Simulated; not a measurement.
# AlH− (doublet): PBE, r2SCAN, B97M-V, PBE0, B3LYP, wB97M-V, B2PLYP, RPA-PBE over vertical spin and charge gaps, aug-cc-pVDZ, part 2 of 3

Gaussian basis; aug-cc-pVDZ, all electrons in the functionals, frozen cores in the correlation of double hybrids and RPA. The steps go on from the part before.

**14. PBE0, charge 0, singlet**

in.yaml

```yaml
crystal:
  periodic: [false, false, false]
  atoms:
    - {symbol: Al, position_ang: [0.000000, 0.000000, 0.000000]}
    - {symbol: H, position_ang: [0.000000, 0.000000, 1.706067]}
basis:
  gaussian: {orbitals: aug-cc-pVDZ}
magnetization: {spin_polarized: true, initial_magnetization: 0}
hamiltonian: {xc: {name: PBE0}}
output: {forces: true, orbitals: {seedname: orbitals}}
```

The run is started by

```sh
> dft run in.yaml --threads 1 --pin off --events-out ev --progress --plain --max-ram 2393MiB
```

Output, shortened:

```text
Functional definition: PBE0
  name "PBE0"
  cite "Adamo & Barone, J. Chem. Phys. 110, 6158 (1999) doi:10.1063/1.478522"
  cite "Perdew, Burke & Ernzerhof, Phys. Rev. Lett. 77, 3865 (1996) doi:10.1103/PhysRevLett.77.3865"
  parent pbe
[...]
356 factors; integrals over basis functions are off by at most 5.8e-4 eV
[...]
mean field -6608.40813341 eV, -242.8545195629 hartree, gradient 4.0e-5 eV, S^2 0.000000; 1 other end points of the search recorded, 0 dependent functions left out
[...]
reference -6608.40816115 eV, -242.8545205825 hartree; 7, 7 occupied and 29, 29 virtual orbitals, 356 factors
Total energy: -6608.40816115 eV, -242.8545205825 hartree
Atom 0 at     0.000000     0.000000     0.000000 Å, force    -0.000000    -0.000000     0.245356 eV/Å
Atom 1 at     0.000000     0.000000     1.706067 Å, force     0.000000     0.000000    -0.245356 eV/Å
Dipole moment:    -0.000000    -0.000000    -0.048628 e Å
```

Wall time 2.3 s (1 thread of Intel Xeon at 2.50GHz, shared host).

From the report: ⟨S²⟩ of the determinant 0.000 (pure singlet: 0.00).

From charge -1, doublet: +33.6 kJ/mol.

**15. PBE0, charge 0, triplet**

Changes to in.yaml since step 14:

```diff
@@ -7,3 +7,3 @@
   gaussian: {orbitals: aug-cc-pVDZ}
-magnetization: {spin_polarized: true, initial_magnetization: 0}
+magnetization: {spin_polarized: true, initial_magnetization: 2}
 hamiltonian: {xc: {name: PBE0}}
```

Same command.

Output, shortened:

```text
Functional definition: PBE0
  name "PBE0"
  cite "Adamo & Barone, J. Chem. Phys. 110, 6158 (1999) doi:10.1063/1.478522"
  cite "Perdew, Burke & Ernzerhof, Phys. Rev. Lett. 77, 3865 (1996) doi:10.1103/PhysRevLett.77.3865"
  parent pbe
[...]
356 factors; integrals over basis functions are off by at most 5.8e-4 eV
[...]
mean field -6606.72228823 eV, -242.7925658954 hartree, gradient 3.9e-5 eV, S^2 2.005374; 1 other end points of the search recorded, 0 dependent functions left out
[...]
reference -6606.72233103 eV, -242.7925674682 hartree; 8, 6 occupied and 28, 30 virtual orbitals, 356 factors
Total energy: -6606.72233103 eV, -242.7925674682 hartree
Atom 0 at     0.000000     0.000000     0.000000 Å, force     0.000000     0.000000     0.811211 eV/Å
Atom 1 at     0.000000     0.000000     1.706067 Å, force     0.000000    -0.000000    -0.811211 eV/Å
Dipole moment:    -0.000000    -0.000000    -0.125497 e Å
```

Run time: 2.2 s. Hardware: 1 thread of Intel Xeon at 2.50GHz, shared host.

From the report: ⟨S²⟩ of the determinant 2.005 (pure triplet: 2.00).

From charge -1, doublet: +196.2 kJ/mol.

**16. B3LYP, charge -1, doublet**

in.yaml

```yaml
crystal:
  periodic: [false, false, false]
  atoms:
    - {symbol: Al, position_ang: [0.000000, 0.000000, 0.000000]}
    - {symbol: H, position_ang: [0.000000, 0.000000, 1.706067]}
basis:
  gaussian: {orbitals: aug-cc-pVDZ}
total_charge: -1
magnetization: {spin_polarized: true, initial_magnetization: 1}
hamiltonian: {xc: {name: B3LYP}}
```

The command is unchanged.

Output, shortened:

```text
Functional definition: B3LYP
  name "B3LYP"
  cite "Stephens, Devlin, Chabalowski & Frisch, J. Phys. Chem. 98, 11623 (1994) doi:10.1021/j100096a001"
  cite "Becke, Phys. Rev. A 38, 3098 (1988) doi:10.1103/PhysRevA.38.3098"
  cite "Lee, Yang & Parr, Phys. Rev. B 37, 785 (1988) doi:10.1103/PhysRevB.37.785"
  cite "Vosko, Wilk & Nusair, Can. J. Phys. 58, 1200 (1980) doi:10.1139/p80-159"
[...]
356 factors; integrals over basis functions are off by at most 5.8e-4 eV
[...]
mean field -6612.61880634 eV, -243.0092589388 hartree, gradient 3.8e-5 eV, S^2 0.753566; 10 other end points of the search recorded, 0 dependent functions left out
reference -6612.61896959 eV, -243.0092649382 hartree; 8, 7 occupied and 28, 29 virtual orbitals, 356 factors
Total energy: -6612.61896959 eV, -243.0092649382 hartree
```

It took 4.5 s on 1 thread of Intel Xeon at 2.50GHz, shared host.

From the report: ⟨S²⟩ of the determinant 0.754 (pure doublet: 0.75).

**17. B3LYP, charge -1, quartet**

Changes to in.yaml since step 16:

```diff
@@ -8,3 +8,3 @@
 total_charge: -1
-magnetization: {spin_polarized: true, initial_magnetization: 1}
+magnetization: {spin_polarized: true, initial_magnetization: 3}
 hamiltonian: {xc: {name: B3LYP}}
```

Launched as before.

Output, shortened:

```text
Functional definition: B3LYP
  name "B3LYP"
  cite "Stephens, Devlin, Chabalowski & Frisch, J. Phys. Chem. 98, 11623 (1994) doi:10.1021/j100096a001"
  cite "Becke, Phys. Rev. A 38, 3098 (1988) doi:10.1103/PhysRevA.38.3098"
  cite "Lee, Yang & Parr, Phys. Rev. B 37, 785 (1988) doi:10.1103/PhysRevB.37.785"
  cite "Vosko, Wilk & Nusair, Can. J. Phys. 58, 1200 (1980) doi:10.1139/p80-159"
[...]
356 factors; integrals over basis functions are off by at most 5.8e-4 eV
[...]
mean field -6611.11169749 eV, -242.9538737103 hartree, gradient 9.7e-6 eV, S^2 3.752061; 5 other end points of the search recorded, 0 dependent functions left out
reference -6611.11185104 eV, -242.9538793531 hartree; 9, 6 occupied and 27, 30 virtual orbitals, 356 factors
Total energy: -6611.11185104 eV, -242.9538793531 hartree
```

Wall time 3.6 s (1 thread of Intel Xeon at 2.50GHz, shared host).

From the report: ⟨S²⟩ of the determinant 3.752 (pure quartet: 3.75).

From charge -1, doublet: +145.4 kJ/mol.

**18. B3LYP, charge 0, singlet**

Changes to in.yaml since step 17:

```diff
@@ -7,4 +7,3 @@
   gaussian: {orbitals: aug-cc-pVDZ}
-total_charge: -1
-magnetization: {spin_polarized: true, initial_magnetization: 3}
+magnetization: {spin_polarized: true, initial_magnetization: 0}
 hamiltonian: {xc: {name: B3LYP}}
```

Launched as before.

Output, shortened:

```text
Functional definition: B3LYP
  name "B3LYP"
  cite "Stephens, Devlin, Chabalowski & Frisch, J. Phys. Chem. 98, 11623 (1994) doi:10.1021/j100096a001"
  cite "Becke, Phys. Rev. A 38, 3098 (1988) doi:10.1103/PhysRevA.38.3098"
  cite "Lee, Yang & Parr, Phys. Rev. B 37, 785 (1988) doi:10.1103/PhysRevB.37.785"
  cite "Vosko, Wilk & Nusair, Can. J. Phys. 58, 1200 (1980) doi:10.1139/p80-159"
[...]
356 factors; integrals over basis functions are off by at most 5.8e-4 eV
[...]
mean field -6612.32077908 eV, -242.9983066393 hartree, gradient 4.5e-5 eV, S^2 0.000000; 1 other end points of the search recorded, 0 dependent functions left out
reference -6612.32097779 eV, -242.9983139417 hartree; 7, 7 occupied and 29, 29 virtual orbitals, 356 factors
Total energy: -6612.32097779 eV, -242.9983139417 hartree
```

It took 2.2 s on 1 thread of Intel Xeon at 2.50GHz, shared host.

From the report: ⟨S²⟩ of the determinant 0.000 (pure singlet: 0.00).

From charge -1, doublet: +28.8 kJ/mol.

**19. B3LYP, charge 0, triplet**

Changes to in.yaml since step 18:

```diff
@@ -7,3 +7,3 @@
   gaussian: {orbitals: aug-cc-pVDZ}
-magnetization: {spin_polarized: true, initial_magnetization: 0}
+magnetization: {spin_polarized: true, initial_magnetization: 2}
 hamiltonian: {xc: {name: B3LYP}}
```

The command is unchanged.

Output, shortened:

```text
Functional definition: B3LYP
  name "B3LYP"
  cite "Stephens, Devlin, Chabalowski & Frisch, J. Phys. Chem. 98, 11623 (1994) doi:10.1021/j100096a001"
  cite "Becke, Phys. Rev. A 38, 3098 (1988) doi:10.1103/PhysRevA.38.3098"
  cite "Lee, Yang & Parr, Phys. Rev. B 37, 785 (1988) doi:10.1103/PhysRevB.37.785"
  cite "Vosko, Wilk & Nusair, Can. J. Phys. 58, 1200 (1980) doi:10.1139/p80-159"
[...]
356 factors; integrals over basis functions are off by at most 5.8e-4 eV
[...]
mean field -6610.41344745 eV, -242.9282134947 hartree, gradient 4.3e-5 eV, S^2 2.005379; 1 other end points of the search recorded, 0 dependent functions left out
reference -6610.41366945 eV, -242.9282216531 hartree; 8, 6 occupied and 28, 30 virtual orbitals, 356 factors
Total energy: -6610.41366945 eV, -242.9282216531 hartree
```

Wall time 2.1 s (1 thread of Intel Xeon at 2.50GHz, shared host).

From the report: ⟨S²⟩ of the determinant 2.005 (pure triplet: 2.00).

From charge -1, doublet: +212.8 kJ/mol.

**20. wB97M-V, charge -1, doublet**

in.yaml

```yaml
crystal:
  periodic: [false, false, false]
  atoms:
    - {symbol: Al, position_ang: [0.000000, 0.000000, 0.000000]}
    - {symbol: H, position_ang: [0.000000, 0.000000, 1.706067]}
basis:
  gaussian: {orbitals: aug-cc-pVDZ}
total_charge: -1
magnetization: {spin_polarized: true, initial_magnetization: 1}
hamiltonian: {xc: {name: wB97M-V}}
output: {forces: true, orbitals: {seedname: orbitals}}
```

The command is unchanged.

Output:

```text
Functional definition: wB97M-V
  name "wB97M-V"
  cite "Mardirossian & Head-Gordon, J. Chem. Phys. 144, 214110 (2016) doi:10.1063/1.4952647"
  cite "Becke, J. Chem. Phys. 107, 8554 (1997) doi:10.1063/1.475007"
  cite "Vydrov & Van Voorhis, J. Chem. Phys. 133, 244103 (2010) doi:10.1063/1.3521275"
  # Of w^i u^j: cxij and so on, Table III.
  parameter omega = 0.3/bohr
  parameter cx = 0.15
  parameter cx01 = 1.007
  parameter cx10 = 0.259
  parameter css00 = 0.443
  parameter css04 = -1.437
  parameter css10 = -4.535
  parameter css20 = -3.390
  parameter css43 = 4.278
  parameter cos00 = 1.000
  parameter cos10 = 1.358
  parameter cos20 = 2.924
  parameter cos21 = -8.812
  parameter cos60 = -1.390
  parameter cos61 = 9.142
  parameter b = 6.0
  parameter c = 0.01
  gx(w, u) = 1 - cx + cx01*u + cx10*w
  gss(w, u) = css00 + css04*u^4 + css10*w + css20*w^2 + css43*w^4*u^3
  gos(w, u) = cos00 + cos10*w + (cos20 + cos21*u)*w^2 + (cos60 + cos61*u)*w^6
  exchange = spin_sum(e_x_unif_sr(omega)*gx(b97_w, b97_u_x)) + cx*exact_x_sr(omega) + exact_x_lr(omega)
  correlation = spin_sum(e_c_pw_mod_same_spin*gss(b97_w, b97_u_same))
      + integral(e_c_pw_mod_opposite_spin*gos(b97_w_opposite, b97_u_opposite)) + vv10(b, c)
356 factors; integrals over basis functions are off by at most 5.8e-4 eV
167 factors; integrals over basis functions are off by at most 4.0e-5 eV
mean field evaluation 1: about -6610.3924 eV, gradient 5.9e0 eV
mean field evaluation 2: about -6611.1862 eV, gradient 2.0e0 eV
mean field evaluation 4: about -6611.2571 eV, gradient 2.0e-1 eV
mean field evaluation 8: about -6611.2599 eV, gradient 2.3e-2 eV
mean field evaluation 16: about -6611.2600 eV, gradient 3.8e-5 eV
mean field -6611.25995608 eV, -242.9593221130 hartree, gradient 3.8e-5 eV, S^2 0.752165; 2 other end points of the search recorded, 0 dependent functions left out
the calculation of the forces begins
reference -6611.25997504 eV, -242.9593228099 hartree; 8, 7 occupied and 28, 29 virtual orbitals, 356 factors
Total energy: -6611.25997504 eV, -242.9593228099 hartree
Atom 0 at     0.000000     0.000000     0.000000 Å, force     0.000000    -0.000000     0.000813 eV/Å
Atom 1 at     0.000000     0.000000     1.706067 Å, force    -0.000000     0.000000    -0.000813 eV/Å
Dipole moment:     0.000000    -0.000000     0.032050 e Å
```

Wall time 6 s (1 thread of Intel Xeon at 2.50GHz, shared host).

From the report: ⟨S²⟩ of the determinant 0.752 (pure doublet: 0.75).

**21. wB97M-V, charge -1, quartet**

Changes to in.yaml since step 20:

```diff
@@ -8,4 +8,4 @@
 total_charge: -1
-magnetization: {spin_polarized: true, initial_magnetization: 1}
+magnetization: {spin_polarized: true, initial_magnetization: 3}
 hamiltonian: {xc: {name: wB97M-V}}
-output: {forces: true, orbitals: {seedname: orbitals}}
+output: {orbitals: {seedname: orbitals}}
```

Launched as before.

Output, shortened:

```text
Functional definition: wB97M-V
  name "wB97M-V"
  cite "Mardirossian & Head-Gordon, J. Chem. Phys. 144, 214110 (2016) doi:10.1063/1.4952647"
  cite "Becke, J. Chem. Phys. 107, 8554 (1997) doi:10.1063/1.475007"
  cite "Vydrov & Van Voorhis, J. Chem. Phys. 133, 244103 (2010) doi:10.1063/1.3521275"
  # Of w^i u^j: cxij and so on, Table III.
[...]
  gx(w, u) = 1 - cx + cx01*u + cx10*w
[...]
356 factors; integrals over basis functions are off by at most 5.8e-4 eV
167 factors; integrals over basis functions are off by at most 4.0e-5 eV
[...]
mean field -6609.69956676 eV, -242.9019788630 hartree, gradient 2.8e-5 eV, S^2 3.752434; 2 other end points of the search recorded, 0 dependent functions left out
reference -6609.69958211 eV, -242.9019794272 hartree; 9, 6 occupied and 27, 30 virtual orbitals, 356 factors
Total energy: -6609.69958211 eV, -242.9019794272 hartree
```

Run time: 5.6 s. Hardware: 1 thread of Intel Xeon at 2.50GHz, shared host.

From the report: ⟨S²⟩ of the determinant 3.752 (pure quartet: 3.75).

From charge -1, doublet: +150.6 kJ/mol.

**22. wB97M-V, charge 0, singlet**

in.yaml

```yaml
crystal:
  periodic: [false, false, false]
  atoms:
    - {symbol: Al, position_ang: [0.000000, 0.000000, 0.000000]}
    - {symbol: H, position_ang: [0.000000, 0.000000, 1.706067]}
basis:
  gaussian: {orbitals: aug-cc-pVDZ}
magnetization: {spin_polarized: true, initial_magnetization: 0}
hamiltonian: {xc: {name: wB97M-V}}
output: {forces: true, orbitals: {seedname: orbitals}}
```

The command is unchanged.

Output, shortened:

```text
Functional definition: wB97M-V
  name "wB97M-V"
  cite "Mardirossian & Head-Gordon, J. Chem. Phys. 144, 214110 (2016) doi:10.1063/1.4952647"
  cite "Becke, J. Chem. Phys. 107, 8554 (1997) doi:10.1063/1.475007"
  cite "Vydrov & Van Voorhis, J. Chem. Phys. 133, 244103 (2010) doi:10.1063/1.3521275"
  # Of w^i u^j: cxij and so on, Table III.
[...]
  gx(w, u) = 1 - cx + cx01*u + cx10*w
[...]
reference -6611.18157414 eV, -242.9564416297 hartree; 7, 7 occupied and 29, 29 virtual orbitals, 356 factors
Total energy: -6611.18157414 eV, -242.9564416297 hartree
Atom 0 at     0.000000     0.000000     0.000000 Å, force     0.000000    -0.000000     0.295294 eV/Å
Atom 1 at     0.000000     0.000000     1.706067 Å, force     0.000000     0.000000    -0.295294 eV/Å
Dipole moment:    -0.000000    -0.000000    -0.099981 e Å
```

It took 6 s on 1 thread of Intel Xeon at 2.50GHz, shared host.

From the report: ⟨S²⟩ of the determinant 0.000 (pure singlet: 0.00).

From charge -1, doublet: +7.6 kJ/mol.

**23. wB97M-V, charge 0, triplet**

Changes to in.yaml since step 22:

```diff
@@ -7,3 +7,3 @@
   gaussian: {orbitals: aug-cc-pVDZ}
-magnetization: {spin_polarized: true, initial_magnetization: 0}
+magnetization: {spin_polarized: true, initial_magnetization: 2}
 hamiltonian: {xc: {name: wB97M-V}}
```

The command is unchanged.

Output:

```text
Functional definition: wB97M-V
  name "wB97M-V"
  cite "Mardirossian & Head-Gordon, J. Chem. Phys. 144, 214110 (2016) doi:10.1063/1.4952647"
  cite "Becke, J. Chem. Phys. 107, 8554 (1997) doi:10.1063/1.475007"
  cite "Vydrov & Van Voorhis, J. Chem. Phys. 133, 244103 (2010) doi:10.1063/1.3521275"
  # Of w^i u^j: cxij and so on, Table III.
  parameter omega = 0.3/bohr
  parameter cx = 0.15
  parameter cx01 = 1.007
  parameter cx10 = 0.259
  parameter css00 = 0.443
  parameter css04 = -1.437
  parameter css10 = -4.535
  parameter css20 = -3.390
  parameter css43 = 4.278
  parameter cos00 = 1.000
  parameter cos10 = 1.358
  parameter cos20 = 2.924
  parameter cos21 = -8.812
  parameter cos60 = -1.390
  parameter cos61 = 9.142
  parameter b = 6.0
  parameter c = 0.01
  gx(w, u) = 1 - cx + cx01*u + cx10*w
  gss(w, u) = css00 + css04*u^4 + css10*w + css20*w^2 + css43*w^4*u^3
  gos(w, u) = cos00 + cos10*w + (cos20 + cos21*u)*w^2 + (cos60 + cos61*u)*w^6
  exchange = spin_sum(e_x_unif_sr(omega)*gx(b97_w, b97_u_x)) + cx*exact_x_sr(omega) + exact_x_lr(omega)
  correlation = spin_sum(e_c_pw_mod_same_spin*gss(b97_w, b97_u_same))
      + integral(e_c_pw_mod_opposite_spin*gos(b97_w_opposite, b97_u_opposite)) + vv10(b, c)
356 factors; integrals over basis functions are off by at most 5.8e-4 eV
167 factors; integrals over basis functions are off by at most 4.0e-5 eV
mean field evaluation 1: about -6608.7197 eV, gradient 4.5e0 eV
mean field evaluation 2: about -6609.0049 eV, gradient 1.4e0 eV
mean field evaluation 4: about -6609.0552 eV, gradient 2.3e-1 eV
mean field evaluation 8: about -6609.0583 eV, gradient 2.2e-2 eV
mean field evaluation 16: about -6609.0583 eV, gradient 2.7e-5 eV
mean field -6609.05831332 eV, -242.8784132339 hartree, gradient 2.7e-5 eV, S^2 2.004827; 0 other end points of the search recorded, 0 dependent functions left out
the calculation of the forces begins
reference -6609.05837568 eV, -242.8784155256 hartree; 8, 6 occupied and 28, 30 virtual orbitals, 356 factors
Total energy: -6609.05837568 eV, -242.8784155256 hartree
Atom 0 at     0.000000     0.000000     0.000000 Å, force     0.000000    -0.000000     0.845214 eV/Å
Atom 1 at     0.000000     0.000000     1.706067 Å, force     0.000000     0.000000    -0.845214 eV/Å
Dipole moment:     0.000000    -0.000000    -0.132197 e Å
```

Run time: 6 s. Hardware: 1 thread of Intel Xeon at 2.50GHz, shared host.

From the report: ⟨S²⟩ of the determinant 2.005 (pure triplet: 2.00).

From charge -1, doublet: +212.4 kJ/mol.

(Continued in part 3 of 3.)
